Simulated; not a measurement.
# [NH4]+ (ammonium): HSE06/def2-TZVPP

What is the vertical singlet–triplet gap of [NH4]+ (ammonium) at HSE06/def2-TZVPP? 

The calculation is run with an electronic-structure code.

**What is known from experiment.**

The rotational data for the gas-phase ion belong to the deuterated isotopologue $\mathrm{NH_3D^+}$, a prolate symmetric top. Its ground-state constant is $B_0 = 131412.1315 \pm 0.013$ MHz ($1\sigma$), from millimetre-wave action spectroscopy of ions in a 4 K trap, fitted together with earlier ro-vibrational data [2]. The $J_K = 1_0$–$0_0$ frequency, equal to $2B_0 - 4D_J$, is $262817 \pm 6$ MHz ($3\sigma$), derived from infrared laser spectra, in a discharge, of the isotopologue's $\nu_4$ band, which is an N–H stretch and not the bend that carries this label in $\mathrm{NH_4^+}$ [1]. Zero-point motion places $B_0$ slightly below the equilibrium constant.

The vibrational values come from infrared spectra of ions in ices. The $\nu_4$ bend lies near 1450 cm$^{-1}$ in unphotolysed HNCO/NH$_3$ ice warmed to 120 K [4], near 1475 cm$^{-1}$ in photolysed H$_2$O/CO$_2$/NH$_3$/O$_2$ ices at 160 K [4], and near 1490 cm$^{-1}$ in ion-irradiated H$_2$O:NH$_3$:CO ice at 13 K [3]. Differences in matrix, counterion and temperature may explain the spread. A broad feature at 3000 cm$^{-1}$ in the HNCO/NH$_3$ ice is assigned to $\nu_1$, following earlier literature, and blends with overtones and combinations [4]. That stretch is infrared-inactive in the free tetrahedral ion, so the feature is a doubtful measure of its frequency.

Sources

[1] "Improved determination of the 1(0)-0(0) rotational frequency of NH3D+ from the high resolution spectrum of the v4 infrared band" (2013, arXiv:1306.3792)
[2] "Laboratory rotational ground state transitions of NH$_3$D$^+$ and CF$^+$" (2016, arXiv:1607.02369)
[3] "Radiolysis of ammonia-containing ices by energetic, heavy and highly charged ions inside dense astrophysical environments" (2009, arXiv:0910.3595)
[4] "Origin of the 6.85 micron band near young stellar objects: The ammonium ion (NH4+) revisited" (2002, arXiv:astro-ph/0212230)

The runs below aren't set against these values.

**1. The structure to begin with**

[NH4]+ has 5 atoms, charge +1, and is taken as a singlet. SMILES: `[NH4+]`. The shape is that of a PBE0-D4/def2-TZVP optimisation.

Bond lengths: N1–H2 1.024 Å, N1–H3 1.024 Å, N1–H4 1.024 Å, N1–H5 1.024 Å. Angles: H2–N1–H3 109.5°, H2–N1–H4 109.5°, H2–N1–H5 109.5°, H3–N1–H4 109.5°, H3–N1–H5 109.5°, H4–N1–H5 109.5°.

**2. A single-point energy at HSE06/def2-TZVPP**

in.yaml

```yaml
crystal:
  periodic: [false, false, false]
  atoms:
    - {symbol: "N", position_ang: [0.000010, 0.000010, -0.000000]}
    - {symbol: H, position_ang: [0.453330, -0.447860, 0.801010]}
    - {symbol: H, position_ang: [-0.972430, 0.216180, 0.235210]}
    - {symbol: H, position_ang: [0.023940, -0.633460, -0.803650]}
    - {symbol: H, position_ang: [0.495160, 0.865130, -0.232580]}
basis:
  gaussian: {orbitals: def2-TZVPP}
total_charge: 1
hamiltonian: {xc: hse06}
accuracy: high
output: {orbitals: {seedname: orbitals}}
```

The run is started by

```bash
$ dft run in.yaml --threads 1 --pin off --max-ram 3480MiB --events-out events.jsonl --progress --plain --runs-dir runs
```

The program printed:

```text
Warning: RAYON_NUM_THREADS=1 ignored (pool sized by the plan → 1); use --threads N
Functional definition: HSE06
  name "HSE06"
  parameter a = 0.25
  parameter omega = 0.11/bohr
  exchange = pbe_x - a*pbe_x_sr(omega) + a*exact_x_sr(omega)
  correlation = pbe_c
1521 factors; integrals over basis functions are off by at most 3.6e-9 eV
57 factors; integrals over basis functions are off by at most 1.7e-9 eV
mean field evaluation 1: about -1533.9774 eV, gradient 8.8e1 eV
mean field evaluation 2: about -1528.3584 eV, gradient 9.4e1 eV
mean field evaluation 4: about -1547.0696 eV, gradient 1.3e-1 eV
mean field evaluation 8: about -1547.0655 eV, gradient 1.6e-3 eV
mean field evaluation 16: about -1547.0655 eV, gradient 1.9e-8 eV
mean field -1547.06554110 eV, -56.8536099969 hartree, gradient 1.9e-8 eV, S^2 0.000000; 0 other end points of the search recorded, 0 dependent functions left out
reference -1547.06554335 eV, -56.8536100795 hartree; 5, 5 occupied and 82, 82 virtual orbitals, 1521 factors
Total energy: -1547.06554335 eV, -56.8536100795 hartree
```

It took 2.5 s on 1 thread of Arm Neoverse V1, shared host; peak memory 0.16 GiB.

**3. The triplet**

job.yaml

```yaml
crystal:
  periodic: [false, false, false]
  atoms:
    - {symbol: N, position_ang: [0.000010, 0.000010, -0.000000]}
    - {symbol: H, position_ang: [0.453330, -0.447860, 0.801010]}
    - {symbol: H, position_ang: [-0.972430, 0.216180, 0.235210]}
    - {symbol: H, position_ang: [0.023940, -0.633460, -0.803650]}
    - {symbol: H, position_ang: [0.495160, 0.865130, -0.232580]}
basis:
  gaussian:
    orbitals: def2-TZVPP
total_charge: 1
magnetization:
  spin_polarized: true
  initial_magnetization: 2
hamiltonian:
  xc: hse06
accuracy: high
output:
  orbitals: {seedname: orbitals}
```

The run is started by

```bash
$ dft run job.yaml --threads 1 --pin off --max-ram 3480MiB --events-out events.jsonl --progress --plain --runs-dir runs
```

The program printed:

```text
Warning: RAYON_NUM_THREADS=1 ignored (pool sized by the plan → 1); use --threads N
Functional definition: HSE06
  name "HSE06"
  parameter a = 0.25
  parameter omega = 0.11/bohr
  exchange = pbe_x - a*pbe_x_sr(omega) + a*exact_x_sr(omega)
  correlation = pbe_c
1521 factors; integrals over basis functions are off by at most 3.6e-9 eV
57 factors; integrals over basis functions are off by at most 1.7e-9 eV
mean field evaluation 1: about -1525.4811 eV, gradient 4.4e1 eV
mean field evaluation 2: about -1525.0315 eV, gradient 4.3e1 eV
mean field evaluation 4: about -1532.5919 eV, gradient 1.4e0 eV
mean field evaluation 8: about -1532.6221 eV, gradient 3.8e-1 eV
mean field evaluation 16: about -1532.6894 eV, gradient 3.7e-2 eV
mean field evaluation 32: about -1532.6893 eV, gradient 2.8e-4 eV
mean field -1532.68937137 eV, -56.3252955036 hartree, gradient 5.6e-8 eV, S^2 2.002630; 4 other end points of the search recorded, 0 dependent functions left out
reference -1532.68937468 eV, -56.3252956254 hartree; 6, 4 occupied and 81, 83 virtual orbitals, 1521 factors
Total energy: -1532.68937468 eV, -56.3252956254 hartree
```

It took 8.4 s on 1 thread of Arm Neoverse V1, shared host; peak memory 0.2 GiB.

**4. Outcome**

Level: HSE06/def2-TZVPP.

```
                                        quantity         value
                           singlet: total energy  -56.85361 Eh
                            singlet: HOMO energy     -22.37 eV
                            singlet: LUMO energy      -6.23 eV
                          singlet: HOMO–LUMO gap      16.14 eV
                           triplet: total energy  -56.32530 Eh
     triplet: HOMO energy (highest over α and β)      -9.39 eV
                                   triplet: ⟨S²⟩         2.003
vertical energy of the triplet above the singlet     14.376 eV
```

**Reading.** At this shape the triplet lies 14.38 eV (332 kcal/mol) above the singlet.
